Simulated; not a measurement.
# BH4O (doublet): one geometry, many settings at distance O1–H3 along a hydrogen transfer = 1.314 Å

What do other methods and options give for BH4O (doublet) at this geometry, and how long do they take?

Method: the settings change from run to run; program: unnamed code, Gaussian basis.

6 further runs of the same task are left out: 1 for a mislabelled method, 4 that didn't finish, 1 set aside as unsound or not needed.

## (1) The system

The geometry derives from fragments relaxed apart (PBE0/def2-TZVP) and kept rigid, so it is no stationary point. A hydrogen atom is moved between rigid fragments.

6 atoms, charge 0, spin multiplicity 2.

Atoms are counted from 1 here; the program's logs count them from 0.

Bond lengths: O1–H2 0.960 Å, H3–B4 1.435 Å, B4–H5 1.191 Å, B4–H6 1.191 Å. Angles: H3–B4–H5 115.3°, H3–B4–H6 115.3°, H5–B4–H6 129.4°.

## (2) BCCD(T) on ROHF/6-31G*

File in.yaml:

```yaml
crystal:
  periodic: [false, false, false]
  atoms:
    - {symbol: O, position_ang: [-1.211344, -0.030281, 0.000000]}
    - {symbol: H, position_ang: [-1.460654, 0.896295, 0.000000]}
    - {symbol: H, position_ang: [0.102656, -0.030281, 0.000000]}
    - {symbol: B, position_ang: [1.537656, -0.030281, 0.000000]}
    - {symbol: H, position_ang: [2.046729, -0.030281, 1.077008]}
    - {symbol: H, position_ang: [2.046729, -0.030281, -1.077009]}
basis:
  gaussian: {orbitals: "6-31G*"}
magnetization: {spin_polarized: false, initial_magnetization: 1}
correlation: {method: bccd_t, electrons: valence}
accuracy: high
```

The run is started by

```
$ dft run in.yaml --threads 1 --pin off --events-out ev --progress --plain --max-ram 2393MiB
```

Output (excerpt; [...] marks lines left out):

```text
Functional definition: HF
  name "HF"
  cite "Fock, Z. Phys. 61, 126 (1930) doi:10.1007/BF01340294"
  parent pbe
[...]
756 factors; integrals over basis functions are off by at most 2.7e-9 eV
[...]
mean field -2767.73709542 eV, -101.7124622170 hartree, gradient 3.7e-8 eV, S^2 0.750000; 7 other end points of the search recorded, 0 dependent functions left out
[...]
determinant -2767.73709542 eV, -101.7124622170 hartree, with singles and doubles -2775.48307630 eV, -101.9971217641 hartree
determinant -2766.65963693 eV, -101.6728663477 hartree, with singles and doubles -2773.70221878 eV, -101.9316764571 hartree
determinant -2764.86584443 eV, -101.6069456893 hartree, with singles and doubles -2773.22125226 eV, -101.9140012635 hartree
2 core orbitals not correlated: weight in the atoms' cores, before any rotation towards them, 1.000 or more for the frozen orbitals, at most 0.000 for the correlated occupied ones
reference -2767.73709542 eV, -101.7124622170 hartree; 7, 6 occupied and 29, 30 virtual orbitals, 756 factors
second order -6.71673636 eV of doubles, -0.17105778 eV of singles
cycle   1  -7.74249869 eV  change    3.5e-3 eV  update   1.3e-2
[...]
cycle  25  -7.74180418 eV  change   6.4e-10 eV  update   1.2e-9
perturbative correction -0.14211711 eV, -0.0052227076 hartree
Total energy: -2775.62101671 eV, -102.0021909806 hartree
```

Wall time 3.5 s (1 thread of Arm Neoverse V2, shared host).

From the report: correlation -7.8839 eV; largest double amplitude 0.05.

## (3) CCSDT(Q)/B/STO-3G

in.yaml: that of step 2 with these lines changed.

```diff
@@ -10,5 +10,6 @@
 basis:
-  gaussian: {orbitals: "6-31G*"}
-magnetization: {spin_polarized: false, initial_magnetization: 1}
-correlation: {method: bccd_t, electrons: valence}
+  gaussian: {orbitals: STO-3G}
+magnetization: {spin_polarized: true, initial_magnetization: 1}
+hamiltonian: {xc: {name: PBE0}, pseudopotentials: {relativity: none}}
+correlation: {method: ccsdt_q_b, electrons: all}
 accuracy: high
```

Launched as before.

Output (excerpt; [...] marks lines left out):

```text
Functional definition: PBE0
  name "PBE0"
  cite "Adamo & Barone, J. Chem. Phys. 110, 6158 (1999) doi:10.1063/1.478522"
  cite "Perdew, Burke & Ernzerhof, Phys. Rev. Lett. 77, 3865 (1996) doi:10.1103/PhysRevLett.77.3865"
  parent pbe
[...]
221 factors; integrals over basis functions are off by at most 4.0e-8 eV
[...]
mean field -2743.22966488 eV, -100.8118307566 hartree, gradient 3.1e-8 eV, S^2 0.758508; 3 other end points of the search recorded, 0 dependent functions left out
reference -2730.95103216 eV, -100.3605993268 hartree; 9, 8 occupied and 5, 6 virtual orbitals, 221 factors
second order -1.85108818 eV of doubles, -0.14771347 eV of singles
cycle   1  -2.49881280 eV  change   -5.0e-1 eV  update   5.6e-2
[...]
cycle  32  -2.81080357 eV  change  -2.0e-11 eV  update  4.5e-10
perturbative correction -0.00108367 eV, -0.0000398243 hartree
Total energy: -2733.76291940 eV, -100.4639342771 hartree
```

Run time: 6.5 s. Hardware: 1 thread of Arm Neoverse V2, shared host.

From the report: ⟨S²⟩ of the determinant 0.759 (pure doublet: 0.75); correlation -2.8119 eV; T1 0.013; largest double amplitude 0.08. The orbitals are Kohn-Sham ones, so correlation energy and T1 don't compare with those on Hartree-Fock orbitals.

## (4) MP2 on UHF/STO-3G

in.yaml: that of step 3 with these lines changed.

```diff
@@ -10,6 +10,5 @@
 basis:
-  gaussian: {orbitals: STO-3G}
+  gaussian: {orbitals: STO-3G, point_charges: [{charge: 0.50, position_ang: [5.395, 0.106, 0.009]}]}
 magnetization: {spin_polarized: true, initial_magnetization: 1}
-hamiltonian: {xc: {name: PBE0}, pseudopotentials: {relativity: none}}
-correlation: {method: ccsdt_q_b, electrons: all}
-accuracy: high
+correlation: {method: mp2, electrons: valence}
+output: {forces: true}
```

Launched as before.

Output (excerpt; [...] marks lines left out):

```text
Functional definition: HF
  name "HF"
  cite "Fock, Z. Phys. 61, 126 (1930) doi:10.1007/BF01340294"
  parent pbe
[...]
181 factors; integrals over basis functions are off by at most 3.4e-5 eV
[...]
mean field -2731.25388269 eV, -100.3717288785 hartree, gradient 2.7e-6 eV, S^2 0.786651; 6 other end points of the search recorded, 0 dependent functions left out
2 core orbitals not correlated: weight in the atoms' cores, before any rotation towards them, 1.000 or more for the frozen orbitals, at most 0.000 for the correlated occupied ones
reference -2731.25388269 eV, -100.3717288785 hartree; 7, 6 occupied and 5, 6 virtual orbitals, 181 factors
second order -1.65837591 eV of doubles, -0.00000000 eV of singles
[...]
Total energy: -2732.91225860 eV, -100.4326730691 hartree
Atom 0 at    -1.211344    -0.030281     0.000000 Å, force    -0.324448    -4.375611     0.000058 eV/Å
Atom 1 at    -1.460654     0.896295     0.000000 Å, force    -0.777196     4.209580    -0.000047 eV/Å
Atom 2 at     0.102656    -0.030281     0.000000 Å, force     4.092480     0.063286     0.000110 eV/Å
Atom 3 at     1.537656    -0.030281     0.000000 Å, force    -3.600995     0.131395    -0.000313 eV/Å
Atom 4 at     2.046729    -0.030281     1.077008 Å, force     0.316602    -0.010613    -0.728688 eV/Å
Atom 5 at     2.046729    -0.030281    -1.077009 Å, force     0.316547    -0.010631     0.728900 eV/Å
Dipole moment:    -0.060320     0.243848    -0.000104 e Å
```

It took 0.15 s on 1 thread of Arm Neoverse V2, shared host.

From the report: ⟨S²⟩ of the determinant 0.787 (pure doublet: 0.75).

## (5) CCSD(T) on UHF/cc-pVDZ

in.yaml: that of step 4 with these lines changed.

```diff
@@ -10,5 +10,6 @@
 basis:
-  gaussian: {orbitals: STO-3G, point_charges: [{charge: 0.50, position_ang: [5.395, 0.106, 0.009]}]}
+  gaussian: {orbitals: cc-pVDZ}
 magnetization: {spin_polarized: true, initial_magnetization: 1}
-correlation: {method: mp2, electrons: valence}
+correlation: {method: ccsd_t, electrons: outside_noble_gas}
+scf: {omitted_lower_state_checks: [cluster_reference]}
 output: {forces: true}
```

The command is unchanged.

Output (excerpt; [...] marks lines left out):

```text
Functional definition: HF
  name "HF"
  cite "Fock, Z. Phys. 61, 126 (1930) doi:10.1007/BF01340294"
  parent pbe
[...]
432 factors; integrals over basis functions are off by at most 1.5e-3 eV
[...]
mean field -2768.51839764 eV, -101.7411745439 hartree, gradient 3.1e-6 eV, S^2 0.792844; 3 other end points of the search recorded, 0 dependent functions left out
2 core orbitals not correlated: weight in the atoms' cores, before any rotation towards them, 1.000 or more for the frozen orbitals, at most 0.000 for the correlated occupied ones
reference -2768.51839764 eV, -101.7411745439 hartree; 7, 6 occupied and 39, 40 virtual orbitals, 432 factors
second order -7.32018345 eV of doubles, -0.00000000 eV of singles
cycle   1  -7.94105170 eV  change   -6.2e-1 eV  update   7.3e-2
[...]
cycle  17  -8.33592988 eV  change    1.2e-6 eV  update   6.8e-7
perturbative correction -0.15890176 eV, -0.0058395320 hartree
[...]
Total energy: -2777.01322927 eV, -102.0533538485 hartree
Atom 0 at    -1.211344    -0.030281     0.000000 Å, force     0.938859    -1.225997     0.000000 eV/Å
Atom 1 at    -1.460654     0.896295     0.000000 Å, force     0.222909     0.972612    -0.000000 eV/Å
Atom 2 at     0.102656    -0.030281     0.000000 Å, force    -0.472515     0.168829     0.000000 eV/Å
Atom 3 at     1.537656    -0.030281     0.000000 Å, force    -1.187014     0.094896    -0.000000 eV/Å
Atom 4 at     2.046729    -0.030281     1.077008 Å, force     0.248880    -0.005170     0.229332 eV/Å
Atom 5 at     2.046729    -0.030281    -1.077009 Å, force     0.248880    -0.005170    -0.229332 eV/Å
Dipole moment:     0.281949     0.291645     0.000000 e Å
Checks for a lower state left out: cluster_reference
```

Wall time 5.5 s (1 thread of Arm Neoverse V2, shared host).

From the report: ⟨S²⟩ of the determinant 0.793 (pure doublet: 0.75); correlation -8.4948 eV; T1 0.022; largest double amplitude 0.04.

## (6) BCCD on ROHF/cc-pVDZ

in.yaml: that of step 5 with these lines changed.

```diff
@@ -11,5 +11,3 @@
   gaussian: {orbitals: cc-pVDZ}
-magnetization: {spin_polarized: true, initial_magnetization: 1}
-correlation: {method: ccsd_t, electrons: outside_noble_gas}
-scf: {omitted_lower_state_checks: [cluster_reference]}
-output: {forces: true}
+magnetization: {spin_polarized: false, initial_magnetization: 1}
+correlation: {method: bccd, electrons: outside_noble_gas}
```

The command is unchanged.

Output (excerpt; [...] marks lines left out):

```text
Functional definition: HF
  name "HF"
  cite "Fock, Z. Phys. 61, 126 (1930) doi:10.1007/BF01340294"
  parent pbe
[...]
432 factors; integrals over basis functions are off by at most 1.5e-3 eV
[...]
mean field -2768.16953923 eV, -101.7283542339 hartree, gradient 2.5e-6 eV, S^2 0.750000; 7 other end points of the search recorded, 0 dependent functions left out
[...]
determinant -2768.16953923 eV, -101.7283542339 hartree, with singles and doubles -2776.84189949 eV, -102.0470575954 hartree
determinant -2767.11997247 eV, -101.6897833672 hartree, with singles and doubles -2775.16179292 eV, -101.9853148176 hartree
determinant -2765.41681417 eV, -101.6271934539 hartree, with singles and doubles -2774.60096042 eV, -101.9647046035 hartree
2 core orbitals not correlated: weight in the atoms' cores, before any rotation towards them, 1.000 or more for the frozen orbitals, at most 0.000 for the correlated occupied ones
reference -2768.16953923 eV, -101.7283542339 hartree; 7, 6 occupied and 39, 40 virtual orbitals, 432 factors
second order -7.54282726 eV of doubles, -0.17412120 eV of singles
cycle   1  -8.66824370 eV  change    4.1e-3 eV  update   1.3e-2
[...]
cycle  12  -8.66647389 eV  change    2.3e-6 eV  update   8.6e-6
Total energy: -2776.83601312 eV, -102.0468412751 hartree
```

It took 3 s on 1 thread of Arm Neoverse V2, shared host.

From the report: correlation -8.6665 eV; largest double amplitude 0.04.

## (7) NEVPT4(SD)(7,4)/6-31G

in.yaml: that of step 6 with these lines changed.

```diff
@@ -10,4 +10,4 @@
 basis:
-  gaussian: {orbitals: cc-pVDZ}
+  gaussian: {orbitals: 6-31G}
 magnetization: {spin_polarized: false, initial_magnetization: 1}
-correlation: {method: bccd, electrons: outside_noble_gas}
+correlation: {method: fic_nevpt4_sd, electrons: valence, active_space: {window: {electrons: 7, orbitals: 4}, states: [{multiplicity: 2, weights: [1, 0.5]}]}}
```

The command is unchanged.

Output (excerpt; [...] marks lines left out):

```text
Functional definition: HF
  name "HF"
  cite "Fock, Z. Phys. 61, 126 (1930) doi:10.1007/BF01340294"
  parent pbe
[...]
542 factors; integrals over basis functions are off by at most 1.7e-7 eV
[...]
mean field -2766.94576217 eV, -101.6833812566 hartree, gradient 2.6e-6 eV, S^2 0.750000; 6 other end points of the search recorded, 0 dependent functions left out
reference -2766.94576217 eV, -101.6833812566 hartree; 9, 8 occupied and 17, 18 virtual orbitals, 542 factors
state -2766.91166029 eV, -101.6821280355 hartree
state -2765.79036038 eV, -101.6409210238 hartree
state -2766.91166029 eV, -101.6821280355 hartree; corrected -2772.21100799 eV, -101.8768754716 hartree
state -2765.79036038 eV, -101.6409210238 hartree; corrected -2770.61384749 eV, -101.8181809057 hartree
WARN: 2 active orbitals are nearly empty or full. The corrections depend on them more than the energy does, and are more stable in an active space without them
Total energy: -2771.67862116 eV, -101.8573106163 hartree
```

Wall time 0.72 s (1 thread of Arm Neoverse V2, shared host).

From the report: 2 determinants; active occupations (of the averaged states) 2.00, 2.00, 1.67, 1.33. The report marks this result as in doubt.

## (8) CISD/cc-pVDZ

in.yaml: that of step 7 with these lines changed.

```diff
@@ -10,4 +10,8 @@
 basis:
-  gaussian: {orbitals: 6-31G}
+  gaussian: {orbitals: cc-pVDZ, point_charges: [{charge: 1.00, position_ang: [6.635, -0.105, -0.627]}]}
 magnetization: {spin_polarized: false, initial_magnetization: 1}
-correlation: {method: fic_nevpt4_sd, electrons: valence, active_space: {window: {electrons: 7, orbitals: 4}, states: [{multiplicity: 2, weights: [1, 0.5]}]}}
+hamiltonian: {pseudopotentials: {relativity: scalar}}
+correlation: {active_space: {ras: {orbitals: [6, 1, 39], electrons: 13, max_holes: 2, max_particles: 2}, fixed_orbitals: true}}
+accuracy: high
+scf: {lower_state_search: full}
+output: {forces: true}
```

Same command.

Output (excerpt; [...] marks lines left out):

```text
Functional definition: HF
  name "HF"
  cite "Fock, Z. Phys. 61, 126 (1930) doi:10.1007/BF01340294"
  parent pbe
[...]
1016 factors; integrals over basis functions are off by at most 3.0e-9 eV
[...]
mean field -2769.69368154 eV, -101.7843654308 hartree, gradient 1.5e-8 eV, S^2 0.750000; 9 other end points of the search recorded, 0 dependent functions left out
reference -2769.69368154 eV, -101.7843654308 hartree; 9, 8 occupied and 39, 40 virtual orbitals, 1016 factors
state -2777.57242134 eV, -102.0739037779 hartree
[...]
Total energy: -2777.57242134 eV, -102.0739037779 hartree
Relativity: scalar
Atom 0 at    -1.211344    -0.030281     0.000000 Å, force     0.647350    -0.893134    -0.005779 eV/Å
Atom 1 at    -1.460654     0.896295     0.000000 Å, force     0.228686     0.665839     0.003726 eV/Å
Atom 2 at     0.102656    -0.030281     0.000000 Å, force     0.440826     0.132717    -0.007867 eV/Å
Atom 3 at     1.537656    -0.030281     0.000000 Å, force    -1.921138     0.143066     0.048727 eV/Å
Atom 4 at     2.046729    -0.030281     1.077008 Å, force     0.304205    -0.021256     0.105604 eV/Å
Atom 5 at     2.046729    -0.030281    -1.077009 Å, force     0.314028    -0.020529    -0.144830 eV/Å
Dipole moment:     0.092479     0.306300     0.013768 e Å
```

Run time: 13 s. Hardware: 1 thread of Arm Neoverse V2, shared host; peak memory 0.3 GiB.

From the report: 142,786 determinants.

## (9) BCCD/cc-pVDZ

File in.yaml:

```yaml
crystal:
  periodic: [false, false, false]
  atoms:
    - {symbol: O, position_ang: [-1.211344, -0.030281, 0.000000]}
    - {symbol: H, position_ang: [-1.460654, 0.896295, 0.000000]}
    - {symbol: H, position_ang: [0.102656, -0.030281, 0.000000]}
    - {symbol: B, position_ang: [1.537656, -0.030281, 0.000000]}
    - {symbol: H, position_ang: [2.046729, -0.030281, 1.077008]}
    - {symbol: H, position_ang: [2.046729, -0.030281, -1.077009]}
basis:
  gaussian: {orbitals: cc-pVDZ}
magnetization: {spin_polarized: false, initial_magnetization: 1}
hamiltonian: {xc: {name: PBE0}}
correlation: {method: bccd, electrons: valence}
accuracy: high
output: {forces: true}
```

The command is unchanged.

Output (excerpt; [...] marks lines left out):

```text
Functional definition: PBE0
  name "PBE0"
  cite "Adamo & Barone, J. Chem. Phys. 110, 6158 (1999) doi:10.1063/1.478522"
  cite "Perdew, Burke & Ernzerhof, Phys. Rev. Lett. 77, 3865 (1996) doi:10.1103/PhysRevLett.77.3865"
  parent pbe
[...]
1016 factors; integrals over basis functions are off by at most 3.0e-9 eV
[...]
mean field -2781.16045748 eV, -102.2057616742 hartree, gradient 1.3e-8 eV, S^2 0.750000; 4 other end points of the search recorded, 0 dependent functions left out
[...]
2 core orbitals not correlated: weight in the atoms' cores, before any rotation towards them, 1.000 or more for the frozen orbitals, at most 0.000 for the correlated occupied ones
reference -2767.89183271 eV, -101.7181487075 hartree; 7, 6 occupied and 39, 40 virtual orbitals, 1016 factors
second order -8.00221190 eV of doubles, -0.33473539 eV of singles
cycle   1  -8.61862724 eV  change   -2.8e-1 eV  update   6.7e-2
[...]
cycle  28  -8.92193836 eV  change   3.0e-10 eV  update   1.1e-9
[...]
Total energy: -2776.81377106 eV, -102.0460238946 hartree
Atom 0 at    -1.211344    -0.030281     0.000000 Å, force     0.861304    -1.129363    -0.000000 eV/Å
Atom 1 at    -1.460654     0.896295     0.000000 Å, force     0.243663     0.874250     0.000000 eV/Å
Atom 2 at     0.102656    -0.030281     0.000000 Å, force    -0.371723     0.174173     0.000000 eV/Å
Atom 3 at     1.537656    -0.030281     0.000000 Å, force    -1.223457     0.095943     0.000000 eV/Å
Atom 4 at     2.046729    -0.030281     1.077008 Å, force     0.245107    -0.007501     0.202985 eV/Å
Atom 5 at     2.046729    -0.030281    -1.077009 Å, force     0.245107    -0.007501    -0.202985 eV/Å
Dipole moment:     0.283194     0.294959    -0.000000 e Å
```

Wall time 25 s (1 thread of Arm Neoverse V2, shared host); peak memory 0.41 GiB.

From the report: correlation -8.9219 eV; largest double amplitude 0.04.

## (10) All runs side by side

Where basis and cores are those of an earlier UCCSDT(Q)/cc-pVDZ run (-2777.0540 eV), and the state is the same kind, the miss against it is given. † marks a result that the program doubts.

```csv
level,correlated,functions,energy (eV),from UCCSDT(Q) (meV),time
BCCD(T) on ROHF/6-31G*,valence,38,-2775.6210,,3.5 s
CCSDT(Q)/B/STO-3G (on PBE0 orbitals),all,14,-2733.7629,,6.5 s
MP2 on UHF/STO-3G (beside a point charge),valence,14,-2732.9123,,0.15 s
CCSD(T) on UHF/cc-pVDZ,outside noble gas,48,-2777.0132,40.8,5.5 s
BCCD on ROHF/cc-pVDZ,outside noble gas,48,-2776.8360,218.0,3 s
"NEVPT4(SD)(7,4)/6-31G (mean of several states) †",valence,26,-2771.6786,,0.72 s
"CISD/cc-pVDZ (beside a point charge, relativity set)",outside noble gas,48,-2777.5724,,13 s
BCCD/cc-pVDZ (on PBE0 orbitals),valence,48,-2776.8138,240.3,25 s
```

## (11) Summary of results

| quantity | value |
| --- | --- |
| runs | 8 |
| quickest | MP2 on UHF/STO-3G (beside a point charge), 0.15 s |
| slowest | BCCD/cc-pVDZ (on PBE0 orbitals), 25 s |

What this shows: Total energies in different bases, with other cores or another treatment of relativity can't be set against each other. BCCD/cc-pVDZ (on PBE0 orbitals) took 164 times as long as MP2 on UHF/STO-3G (beside a point charge); the jobs differ in more than the method. Among the correlated runs with a miss given, it spans +41 to +240 meV. Cores frozen from Kohn-Sham orbitals shift the total energy.
